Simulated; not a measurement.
# BH₃+ (doublet): one geometry, many settings at scale of all distances = 1.746

What do other methods and options give for BH₃+ (doublet) at this geometry, and how long do they take?

Computed with an electronic-structure code, Gaussian basis. Level: the settings change from run to run.

16 further runs of the same task are left out: 12 that didn't finish, 4 set aside as unsound or not needed.

**1. What is computed**

The geometry derives from a PBE0/def2-TZVP stationary point (not a proven minimum). All distances are scaled together.

4 atoms, charge 1, spin multiplicity 2.

Atoms are counted from 1 here; the program's logs count them from 0.

No contacts short enough for the rule that draws bonds.

**2. FCI/STO-3G**

in.yaml

```yaml
crystal:
  periodic: [false, false, false]
  atoms:
    - {symbol: B, position_ang: [0.000000, 0.000000, 0.118972]}
    - {symbol: H, position_ang: [0.000000, 1.253251, -1.722614]}
    - {symbol: H, position_ang: [0.000000, 0.000000, 2.169150]}
    - {symbol: H, position_ang: [0.000000, -1.253251, -1.722614]}
basis:
  gaussian: {orbitals: STO-3G}
total_charge: 1
magnetization: {spin_polarized: false, initial_magnetization: 1}
correlation: {method: fci, electrons: outside_noble_gas}
scf: {lower_state_search: light}
```

Run with:

```sh
$ dft run in.yaml --threads 1 --pin off --events-out ev --progress --plain --max-ram 2393MiB
```

Log:

```text
Functional definition: HF
  name "HF"
  cite "Fock, Z. Phys. 61, 126 (1930) doi:10.1007/BF01340294"
  parent pbe
  exchange = exact_x
  correlation = 0
108 factors; integrals over basis functions are off by at most 1.9e-8 eV
mean field evaluation 1: about -685.6930 eV, gradient 8.4e0 eV
mean field evaluation 2: about -685.6898 eV, gradient 8.3e0 eV
mean field evaluation 4: about -686.5604 eV, gradient 1.8e0 eV
mean field evaluation 8: about -686.6064 eV, gradient 2.7e-4 eV
mean field evaluation 16: about -686.6064 eV, gradient 5.5e-5 eV
mean field evaluation 32: about -686.6253 eV, gradient 8.0e-3 eV
mean field evaluation 64: about -686.6064 eV, gradient 2.9e-6 eV
mean field -687.38263072 eV, -25.2608457542 hartree, gradient 9.2e-7 eV, S^2 0.750000; 3 other end points of the search recorded, 0 dependent functions left out
unrestricted determinant -690.81452864 eV, -25.3869656765 hartree, S^2 1.8433
1 core orbitals not correlated: weight in the atoms' cores, before any rotation towards them, 1.000 or more for the frozen orbitals, at most 0.000 for the correlated occupied ones
reference -686.60639509 eV, -25.2323196211 hartree; 3, 2 occupied and 4, 5 virtual orbitals, 108 factors
state -692.44745456 eV, -25.4469745975 hartree
Total energy: -692.44745456 eV, -25.4469745975 hartree
```

It took 0.09 s on 1 thread of Arm Neoverse V1, shared host.

From the report: 194 determinants, symmetry B2.

**3. MP2 on ROHF/aug-cc-pVDZ**

Edit in.yaml of step 2 so:

```diff
@@ -8,6 +8,8 @@
 basis:
-  gaussian: {orbitals: STO-3G}
+  gaussian: {orbitals: aug-cc-pVDZ}
 total_charge: 1
 magnetization: {spin_polarized: false, initial_magnetization: 1}
-correlation: {method: fci, electrons: outside_noble_gas}
-scf: {lower_state_search: light}
+correlation: {method: mp2, electrons: outside_noble_gas}
+accuracy: high
+scf: {lower_state_search: full}
+output: {forces: true}
```

The command is unchanged.

Log, cut to the lines that bear on the results:

```text
Functional definition: HF
  name "HF"
  cite "Fock, Z. Phys. 61, 126 (1930) doi:10.1007/BF01340294"
  parent pbe
[...]
996 factors; integrals over basis functions are off by at most 3.3e-9 eV
[...]
mean field -698.98548399 eV, -25.6872427473 hartree, gradient 2.1e-8 eV, S^2 0.750000; 8 other end points of the search recorded, 0 dependent functions left out
unrestricted determinant -701.13826485 eV, -25.7663559848 hartree, S^2 1.7577
1 core orbitals not correlated: weight in the atoms' cores, before any rotation towards them, 1.000 or more for the frozen orbitals, at most 0.000 for the correlated occupied ones
reference -698.98548399 eV, -25.6872427473 hartree; 3, 2 occupied and 46, 47 virtual orbitals, 996 factors
second order -2.46439976 eV of doubles, -0.02583172 eV of singles
[...]
WARN: the results are in doubt because the forces break the atoms' symmetry
Total energy: -701.47571548 eV, -25.7787570665 hartree
Atom 0 at     0.000000     0.000000     0.118972 Å, force     0.000000    -1.726467     0.370786 eV/Å
Atom 1 at     0.000000     1.253251    -1.722614 Å, force     0.000000    -0.005420     0.544265 eV/Å
Atom 2 at     0.000000     0.000000     2.169150 Å, force    -0.000000     0.285044    -3.111110 eV/Å
Atom 3 at     0.000000    -1.253251    -1.722614 Å, force    -0.000000     1.446843     2.196059 eV/Å
Dipole moment:    -0.000000    -0.105525     0.078145 e Å
In doubt: the forces break the atoms' symmetry
```

It took 1.4 s on 1 thread of Arm Neoverse V1, shared host.

The program marks this result as in doubt; its last lines say why.

**4. BCCD(T) on ROHF/6-31G**

Edit in.yaml of step 3 so:

```diff
@@ -8,8 +8,6 @@
 basis:
-  gaussian: {orbitals: aug-cc-pVDZ}
+  gaussian: {orbitals: 6-31G}
 total_charge: 1
 magnetization: {spin_polarized: false, initial_magnetization: 1}
-correlation: {method: mp2, electrons: outside_noble_gas}
-accuracy: high
-scf: {lower_state_search: full}
+correlation: {method: bccd_t, electrons: outside_noble_gas, diis_vectors: 4}
 output: {forces: true}
```

Same command.

Log, cut to the lines that bear on the results:

```text
Functional definition: HF
  name "HF"
  cite "Fock, Z. Phys. 61, 126 (1930) doi:10.1007/BF01340294"
  parent pbe
[...]
223 factors; integrals over basis functions are off by at most 2.1e-4 eV
[...]
mean field -698.65008924 eV, -25.6749172174 hartree, gradient 2.9e-6 eV, S^2 0.750000; 10 other end points of the search recorded, 0 dependent functions left out
[...]
determinant -698.65008924 eV, -25.6749172174 hartree, with singles and doubles -702.28098364 eV, -25.8083501258 hartree
determinant -698.24202260 eV, -25.6599210450 hartree, with singles and doubles -702.31833288 eV, -25.8097226850 hartree
determinant -696.76674700 eV, -25.6057056666 hartree, with singles and doubles -701.37003106 eV, -25.7748732359 hartree
determinant -696.52508958 eV, -25.5968249205 hartree, with singles and doubles -701.54650745 eV, -25.7813586235 hartree
[...]
reference -698.24202260 eV, -25.6599210450 hartree; 3, 2 occupied and 11, 12 virtual orbitals, 223 factors
second order -2.01147018 eV of doubles, -0.24750516 eV of singles
cycle   1  -4.17100878 eV  change   -1.1e-1 eV  update   6.0e-2
[...]
cycle  26  -4.11522685 eV  change   -6.1e-7 eV  update   5.5e-7
perturbative correction -0.05716855 eV, -0.0021009055 hartree
WARN: the results are in doubt because among natural orbitals full CI differs from the method by -0.090 eV
[...]
Total energy: -702.41441800 eV, -25.8132537478 hartree
Atom 0 at     0.000000     0.000000     0.118972 Å, force     0.000000     0.000001     0.127911 eV/Å
Atom 1 at     0.000000     1.253251    -1.722614 Å, force    -0.000000    -0.286227     0.754351 eV/Å
Atom 2 at     0.000000     0.000000     2.169150 Å, force     0.000000    -0.000000    -1.636612 eV/Å
Atom 3 at     0.000000    -1.253251    -1.722614 Å, force     0.000000     0.286227     0.754350 eV/Å
Dipole moment:    -0.000000     0.000000     0.140423 e Å
In doubt: among natural orbitals full CI differs from the method by -0.090 eV
```

Wall time 0.84 s (1 thread of Arm Neoverse V1, shared host).

From the report: correlation -4.1724 eV; largest double amplitude 0.22. Mind the lines of doubt at the end of the log.

**5. CCSDT on UHF/6-31G**

in.yaml

```yaml
crystal:
  periodic: [false, false, false]
  atoms:
    - {symbol: B, position_ang: [0.000000, 0.000000, 0.118972]}
    - {symbol: H, position_ang: [0.000000, 1.253251, -1.722614]}
    - {symbol: H, position_ang: [0.000000, 0.000000, 2.169150]}
    - {symbol: H, position_ang: [0.000000, -1.253251, -1.722614]}
basis:
  gaussian: {orbitals: 6-31G, fitting: {mean_field: def2-universal-jkfit}}
total_charge: 1
magnetization: {spin_polarized: true, initial_magnetization: 1}
correlation: {method: ccsdt, electrons: outside_noble_gas}
accuracy: high
output: {forces: true}
```

Launched as before.

Log, cut to the lines that bear on the results:

```text
Functional definition: HF
  name "HF"
  cite "Fock, Z. Phys. 61, 126 (1930) doi:10.1007/BF01340294"
  parent pbe
[...]
129 factors; integrals over basis functions are off by at most 1.6e-1 eV
[...]
mean field -700.82109546 eV, -25.7547002245 hartree, gradient 1.6e-8 eV, S^2 1.760840; 8 other end points of the search recorded, 0 dependent functions left out
determinant -700.82109546 eV, -25.7547002245 hartree, with singles and doubles -702.26422269 eV, -25.8077341721 hartree
determinant -700.52175061 eV, -25.7436995040 hartree, with singles and doubles -701.95868867 eV, -25.7965060041 hartree
determinant -698.37967825 eV, -25.6649797969 hartree, with singles and doubles -698.72340177 eV, -25.6776114032 hartree
determinant -698.27674183 eV, -25.6611969534 hartree, with singles and doubles -698.83832949 eV, -25.6818349193 hartree
[...]
1 core orbitals not correlated: weight in the atoms' cores, before any rotation towards them, 1.000 or more for the frozen orbitals, at most 0.000 for the correlated occupied ones
reference -700.82109546 eV, -25.7547002245 hartree; 3, 2 occupied and 11, 12 virtual orbitals, 129 factors
second order -0.64501598 eV of doubles, -0.00000000 eV of singles
cycle   1  -0.93805423 eV  change   -2.9e-1 eV  update   7.2e-2
[...]
cycle  47  -1.66684253 eV  change   1.7e-10 eV  update  7.4e-11
[...]
Total energy: -702.48793798 eV, -25.8159555575 hartree
Atom 0 at     0.000000     0.000000     0.118972 Å, force    -0.000000    -0.000000     0.128846 eV/Å
Atom 1 at     0.000000     1.253251    -1.722614 Å, force    -0.000000    -0.304799     0.772733 eV/Å
Atom 2 at     0.000000     0.000000     2.169150 Å, force    -0.000000     0.000000    -1.674313 eV/Å
Atom 3 at     0.000000    -1.253251    -1.722614 Å, force     0.000000     0.304799     0.772733 eV/Å
Dipole moment:     0.000000    -0.000000     0.138344 e Å
```

It took 2 s on 1 thread of Arm Neoverse V1, shared host.

From the report: ⟨S²⟩ of the determinant 1.761 (pure doublet: 0.75); correlation -1.6668 eV; T1 0.087; largest double amplitude 0.28. The determinant is far from a pure spin state, so its energy mixes those of several spin states (harmless only where they are near-degenerate, as at dissociation).

**6. MRCISD+Q(1,8)/def2-SVP**

in.yaml

```yaml
crystal:
  periodic: [false, false, false]
  atoms:
    - {symbol: B, position_ang: [0.000000, 0.000000, 0.118972]}
    - {symbol: H, position_ang: [0.000000, 1.253251, -1.722614]}
    - {symbol: H, position_ang: [0.000000, 0.000000, 2.169150]}
    - {symbol: H, position_ang: [0.000000, -1.253251, -1.722614]}
basis:
  gaussian: {orbitals: def2-SVP}
total_charge: 1
magnetization: {spin_polarized: false, initial_magnetization: 1}
correlation: {method: fic_mrcisd_q, electrons: valence, active_space: {window: {electrons: 1, orbitals: 8}}}
```

Same command.

Log, cut to the lines that bear on the results:

```text
Functional definition: HF
  name "HF"
  cite "Fock, Z. Phys. 61, 126 (1930) doi:10.1007/BF01340294"
  parent pbe
[...]
298 factors; integrals over basis functions are off by at most 1.9e-3 eV
[...]
mean field -698.15329745 eV, -25.6566604559 hartree, gradient 3.0e-6 eV, S^2 0.750000; 5 other end points of the search recorded, 0 dependent functions left out
reference -697.77390636 eV, -25.6427180908 hartree; 4, 3 occupied and 25, 26 virtual orbitals, 298 factors
state -698.15329745 eV, -25.6566604559 hartree
contracted CI cycle   1: correlation 0.00000000 eV, 0.0000000000 hartree, residual 9.82e0 eV
contracted CI cycle   2: correlation -2.72782052 eV, -0.1002455552 hartree, residual 4.03e0 eV
contracted CI cycle   3: correlation -3.28801461 eV, -0.1208323082 hartree, residual 1.81e0 eV
contracted CI cycle   4: correlation -3.39143902 eV, -0.1246330852 hartree, residual 8.55e-1 eV
[...]
contracted CI cycle 293: correlation 4.66681805 eV, 0.1715024002 hartree, residual 1.26e1 eV
contracted CI cycle 294: correlation -4.80759526 eV, -0.1766758671 hartree, residual 1.83e-5 eV
contracted CI cycle 295: correlation 4.66681805 eV, 0.1715024002 hartree, residual 1.26e1 eV
contracted CI cycle 296: correlation -4.80759526 eV, -0.1766758671 hartree, residual 1.83e-5 eV
contracted CI cycle 297: correlation 4.66681805 eV, 0.1715024002 hartree, residual 1.26e1 eV
contracted CI cycle 298: correlation -4.80759526 eV, -0.1766758671 hartree, residual 1.83e-5 eV
contracted CI cycle 299: correlation 4.66681805 eV, 0.1715024002 hartree, residual 1.26e1 eV
contracted CI cycle 300: correlation -4.80759526 eV, -0.1766758671 hartree, residual 1.83e-5 eV
state -695.57283893 eV, -25.5618303544 hartree; corrected -705.28971781 eV, -25.9189190670 hartree
state -698.15329745 eV, -25.6566604559 hartree; corrected -702.52294162 eV, -25.8172419173 hartree
WARN: 7 active orbitals are nearly empty or full. The corrections depend on them more than the energy does, and are more stable in an active space without them
Total energy: -702.52294162 eV, -25.8172419173 hartree
```

Wall time 17 s (1 thread of Arm Neoverse V1, shared host).

From the report: 6 determinants; active occupations 1.00, 0.00, 0.00, 0.00, 0.00, 0.00, 0.00, 0.00. 

[end of part 1 of 2]
